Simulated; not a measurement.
Sr:
```xyz
1
Lattice="0.0000 2.8917 2.8917 2.8917 0.0000 2.8917 2.8917 2.8917 0.0000" Properties=species:S:1:pos:R:3 pbc="T T T"
Sr     0.0000     0.0000     0.0000
```

Relaxed with LDA. Special points in fractions of this cell's reciprocal vectors: Γ (0.000, 0.000, 0.000); X (0.500, 0.000, 0.500); U (0.625, 0.250, 0.625); K (0.375, 0.375, 0.750); L (0.500, 0.500, 0.500); W (0.500, 0.250, 0.750).

Q: List the band energies nearest the Fermi level at these points for DFT-LDA with PAW potentials.

A: In eV from the Fermi level; about four levels below and three above (degenerate sets whole), none deeper than 8.9 eV; points with the same levels are listed once.

```csv
k,below,above
Γ,-3.88,2.37 2.37 2.37
X,-0.83,0.16 1.37 5.28
U,-0.21,0.17 1.01 3.65
L,-1.27,0.29 2.20 2.20
W,-0.04,0.67 0.67 2.43
```

Space group Fm-3m (fcc (Cu type)). Symmetry was held in the LDA relaxation. The volume lies 12 % below the measured one (static lattice; 0 K; as given in Gábor I. Csonka, John P. Perdew, Adrienn Ruzsinszky et al., Physical Review B (2009), arXiv:0903.4037). Spin–orbit coupling is left out wherever it is not named.

Potentials: the later of the program's two PAW sets.
